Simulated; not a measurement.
# H2ClO (doublet): correlated methods under varied settings at distance Cl1–H2 along a hydrogen transfer = 1.711 Å

What do other methods and options give for H2ClO (doublet) at this geometry, and how long do they take?

Method: the settings change from run to run; program: unnamed code, Gaussian basis.

19 further runs of the same task are left out: 9 for a known fault of the program, 1 for a mislabelled method, 7 that didn't finish, 2 set aside as unsound or not needed.

## 1. The system

The geometry derives from fragments relaxed apart (PBE0/def2-TZVP) and kept rigid, so it is no stationary point. A hydrogen atom is moved between rigid fragments.

4 atoms, charge 0, spin multiplicity 2.

Atoms are counted from 1 here; the program's logs count them from 0.

Bond lengths: H2–O3 1.163 Å, O3–H4 0.973 Å. Angles: H2–O3–H4 105.0°.

## 2. BCCD(T) on UHF/cc-pVDZ

File in.yaml:

```yaml
crystal:
  periodic: [false, false, false]
  atoms:
    - {symbol: Cl, position_ang: [-1.927715, 0.234988, 0.000000]}
    - {symbol: H, position_ang: [-0.216715, 0.234988, 0.000000]}
    - {symbol: O, position_ang: [0.946285, 0.234988, 0.000000]}
    - {symbol: H, position_ang: [1.198144, -0.704963, 0.000000]}
basis:
  gaussian: {orbitals: cc-pVDZ}
magnetization: {spin_polarized: true, initial_magnetization: 1}
correlation: {method: bccd_t, electrons: valence}
```

Command:

```sh
dft run in.yaml --threads 1 --pin off --events-out ev --progress --plain --max-ram 2393MiB
```

Standard output, shortened:

```text
Functional definition: HF
  name "HF"
  cite "Fock, Z. Phys. 61, 126 (1930) doi:10.1007/BF01340294"
  parent pbe
[...]
414 factors; integrals over basis functions are off by at most 1.4e-3 eV
[...]
mean field -14570.28454740 eV, -535.4480810233 hartree, gradient 2.8e-6 eV, S^2 0.811450; 14 other end points of the search recorded, 0 dependent functions left out
determinant -14570.28454740 eV, -535.4480810233 hartree, with singles and doubles -14579.90350922 eV, -535.8015713503 hartree
determinant -14570.10972021 eV, -535.4416562425 hartree, with singles and doubles -14579.65146956 eV, -535.7923090636 hartree
determinant -14570.08777186 eV, -535.4408496558 hartree, with singles and doubles -14579.61443188 eV, -535.7909479541 hartree
determinant -14570.00117679 eV, -535.4376673456 hartree, with singles and doubles -14579.02023702 eV, -535.7691116958 hartree
determinant -14570.28454740 eV, -535.4480810233 hartree, with singles and doubles -14579.90398070 eV, -535.8015886767 hartree
determinant -14570.10972021 eV, -535.4416562425 hartree, with singles and doubles -14579.66522919 eV, -535.7928147206 hartree
determinant -14570.08777186 eV, -535.4408496558 hartree, with singles and doubles -14579.61051794 eV, -535.7908041194 hartree
6 core orbitals not correlated: weight in the atoms' cores, before any rotation towards them, 1.000 or more for the frozen orbitals, at most 0.000 for the correlated occupied ones
reference -14570.28454740 eV, -535.4480810233 hartree; 8, 7 occupied and 28, 29 virtual orbitals, 414 factors
second order -8.83079032 eV of doubles, -0.00000000 eV of singles
cycle   1  -9.60213904 eV  change    1.7e-2 eV  update   5.9e-3
[...]
cycle  14  -9.60420767 eV  change    1.4e-5 eV  update   1.1e-5
perturbative correction -0.19477689 eV, -0.0071579189 hartree
Total energy: -14580.08353196 eV, -535.8081870641 hartree
```

Wall time 7.5 s (1 thread of Arm Neoverse V2, shared host).

From the report: ⟨S²⟩ of the determinant 0.811 (pure doublet: 0.75); correlation -9.7990 eV; largest double amplitude 0.06.

## 3. NEVPT2(3,5)/cc-pVDZ

Edit in.yaml of step 2 so:

```diff
@@ -8,4 +8,4 @@
 basis:
-  gaussian: {orbitals: cc-pVDZ}
-magnetization: {spin_polarized: true, initial_magnetization: 1}
-correlation: {method: bccd_t, electrons: valence}
+  gaussian: {orbitals: cc-pVDZ, fitting: {mean_field: def2-universal-jkfit}}
+magnetization: {spin_polarized: false, initial_magnetization: 1}
+correlation: {method: sc_nevpt2, electrons: outside_noble_gas, active_space: {window: {electrons: 3, orbitals: 5}}}
```

Launched as before.

Standard output, shortened:

```text
Functional definition: HF
  name "HF"
  cite "Fock, Z. Phys. 61, 126 (1930) doi:10.1007/BF01340294"
  parent pbe
[...]
241 factors; integrals over basis functions are off by at most 2.1e-1 eV
[...]
mean field -14569.99514345 eV, -535.4374456244 hartree, gradient 1.2e-6 eV, S^2 0.750000; 14 other end points of the search recorded, 0 dependent functions left out
reference -14569.99514345 eV, -535.4374456244 hartree; 14, 13 occupied and 28, 29 virtual orbitals, 241 factors
state -14571.05274601 eV, -535.4763118014 hartree
state -14571.05274601 eV, -535.4763118014 hartree; corrected -14579.23797684 eV, -535.7771134863 hartree
state -14570.75134795 eV, -535.4652356271 hartree
state -14570.75134795 eV, -535.4652356271 hartree; corrected -14578.99591532 eV, -535.7682178896 hartree
state -14571.05274601 eV, -535.4763118014 hartree; corrected -14579.23797684 eV, -535.7771134863 hartree
state -14570.36471556 eV, -535.4510271489 hartree
state -14570.36471556 eV, -535.4510271489 hartree; corrected -14578.28548132 eV, -535.7421099215 hartree
state -14571.05274601 eV, -535.4763118014 hartree; corrected -14579.23797684 eV, -535.7771134863 hartree
Total energy: -14579.23797684 eV, -535.7771134863 hartree
```

Run time: 7 s. Hardware: 1 thread of Arm Neoverse V2, shared host.

From the report: 50 determinants; active occupations 1.95, 1.00, 0.05, 0.00, 0.00.

## 4. BCCD/6-31++G**

File in.yaml:

```yaml
crystal:
  periodic: [false, false, false]
  atoms:
    - {symbol: Cl, position_ang: [-1.927715, 0.234988, 0.000000]}
    - {symbol: H, position_ang: [-0.216715, 0.234988, 0.000000]}
    - {symbol: O, position_ang: [0.946285, 0.234988, 0.000000]}
    - {symbol: H, position_ang: [1.198144, -0.704963, 0.000000]}
basis:
  gaussian: {orbitals: "6-31++G**"}
magnetization: {spin_polarized: false, initial_magnetization: 1}
hamiltonian: {xc: {name: B3LYP}}
correlation: {method: bccd, electrons: valence}
scf: {omitted_lower_state_checks: [cluster_reference]}
```

Launched as before.

Standard output, shortened:

```text
Functional definition: B3LYP
  name "B3LYP"
  cite "Stephens, Devlin, Chabalowski & Frisch, J. Phys. Chem. 98, 11623 (1994) doi:10.1021/j100096a001"
  cite "Becke, Phys. Rev. A 38, 3098 (1988) doi:10.1103/PhysRevA.38.3098"
  cite "Lee, Yang & Parr, Phys. Rev. B 37, 785 (1988) doi:10.1103/PhysRevB.37.785"
  cite "Vosko, Wilk & Nusair, Can. J. Phys. 58, 1200 (1980) doi:10.1139/p80-159"
[...]
476 factors; integrals over basis functions are off by at most 1.5e-3 eV
[...]
mean field -14600.25177361 eV, -536.5493562742 hartree, gradient 2.3e-6 eV, S^2 0.750000; 7 other end points of the search recorded, 0 dependent functions left out
6 core orbitals not correlated: weight in the atoms' cores, before any rotation towards them, 1.000 or more for the frozen orbitals, at most 0.000 for the correlated occupied ones
reference -14568.10413033 eV, -535.3679521740 hartree; 8, 7 occupied and 40, 41 virtual orbitals, 476 factors
second order -10.25739049 eV of doubles, -0.49211327 eV of singles
cycle   1  -9.99208817 eV  change    -1.5e0 eV  update   7.3e-2
[...]
cycle  19  -10.85770080 eV  change    6.8e-7 eV  update   7.3e-7
WARN: these amplitudes may be one of several solutions (largest doubles amplitude 0.04, level shift 9.97 eV)
Total energy: -14578.96183113 eV, -535.7669653186 hartree
Checks for a lower state left out: cluster_reference
```

It took 13 s on 1 thread of Arm Neoverse V2, shared host.

From the report: correlation -10.8577 eV; largest double amplitude 0.04. The report flags that the cluster equations may have other roots.

## 5. CCSDT(Q) on UHF/6-31G

File in.yaml:

```yaml
crystal:
  periodic: [false, false, false]
  atoms:
    - {symbol: Cl, position_ang: [-1.927715, 0.234988, 0.000000]}
    - {symbol: H, position_ang: [-0.216715, 0.234988, 0.000000]}
    - {symbol: O, position_ang: [0.946285, 0.234988, 0.000000]}
    - {symbol: H, position_ang: [1.198144, -0.704963, 0.000000]}
basis:
  gaussian: {orbitals: 6-31G}
magnetization: {spin_polarized: true, initial_magnetization: 1}
hamiltonian: {pseudopotentials: {relativity: none}}
correlation: {method: ccsdt_q, electrons: outside_noble_gas}
accuracy: high
output: {forces: true}
```

Same command.

Standard output, shortened:

```text
Functional definition: HF
  name "HF"
  cite "Fock, Z. Phys. 61, 126 (1930) doi:10.1007/BF01340294"
  parent pbe
[...]
492 factors; integrals over basis functions are off by at most 3.5e-9 eV
[...]
mean field -14568.38499961 eV, -535.3782739295 hartree, gradient 1.5e-8 eV, S^2 0.808807; 14 other end points of the search recorded, 0 dependent functions left out
determinant -14568.38499961 eV, -535.3782739295 hartree, with singles and doubles -14573.27289311 eV, -535.5579007028 hartree
determinant -14568.17195107 eV, -535.3704445403 hartree, with singles and doubles -14572.93768355 eV, -535.5455819785 hartree
determinant -14568.15117305 eV, -535.3696809622 hartree, with singles and doubles -14572.89551817 eV, -535.5440324294 hartree
determinant -14568.14975217 eV, -535.3696287458 hartree, with singles and doubles -14572.92803547 eV, -535.5452274181 hartree
[...]
6 core orbitals not correlated: weight in the atoms' cores, before any rotation towards them, 1.000 or more for the frozen orbitals, at most 0.000 for the correlated occupied ones
reference -14568.38499961 eV, -535.3782739295 hartree; 8, 7 occupied and 12, 13 virtual orbitals, 492 factors
second order -4.42104655 eV of doubles, -0.00000000 eV of singles
cycle   1  -4.59512992 eV  change   -1.7e-1 eV  update   6.5e-2
[...]
cycle  35  -4.95847506 eV  change    1.5e-9 eV  update   1.3e-9
perturbative correction -0.01643260 eV, -0.0006038867 hartree
[...]
Total energy: -14573.35990726 eV, -535.5610984136 hartree
Atom 0 at    -1.927715     0.234988     0.000000 Å, force    -0.686011    -0.068476    -0.000000 eV/Å
Atom 1 at    -0.216715     0.234988     0.000000 Å, force     3.321179     0.197489     0.000000 eV/Å
Atom 2 at     0.946285     0.234988     0.000000 Å, force    -2.865973     0.601814    -0.000000 eV/Å
Atom 3 at     1.198144    -0.704963     0.000000 Å, force     0.230806    -0.730827     0.000000 eV/Å
Dipole moment:    -0.011921    -0.406866     0.000000 e Å
```

Run time: 54 s. Hardware: 1 thread of Arm Neoverse V2, shared host; peak memory 0.71 GiB.

From the report: ⟨S²⟩ of the determinant 0.809 (pure doublet: 0.75); correlation -4.9749 eV; T1 0.018; largest double amplitude 0.08.

## 6. All runs side by side

Where basis and cores are those of an earlier UCCSDT(Q)/cc-pVDZ run (-14580.1243 eV), and the state is the same kind, the miss against it is given. † marks a result that the program doubts.

```
                               level         correlated  functions  energy (eV)  from UCCSDT(Q) (meV)   time
              BCCD(T) on UHF/cc-pVDZ            valence         42  -14580.0835                  40.8  7.5 s
                 NEVPT2(3,5)/cc-pVDZ  outside noble gas         42  -14579.2380                 886.3    7 s
BCCD/6-31++G** (on B3LYP orbitals) †            valence         54  -14578.9618                         13 s
               CCSDT(Q) on UHF/6-31G  outside noble gas         26  -14573.3599                         54 s
```

## 7. Outcome

| quantity | value |
| --- | --- |
| runs | 4 |
| quickest | NEVPT2(3,5)/cc-pVDZ, 7 s |
| slowest | CCSDT(Q) on UHF/6-31G, 54 s |

What this shows: Total energies in different bases, with other cores or another treatment of relativity can't be set against each other. CCSDT(Q) on UHF/6-31G took 8 times as long as NEVPT2(3,5)/cc-pVDZ; the jobs differ in more than the method. Among the correlated runs with a miss given, it spans +41 to +886 meV.
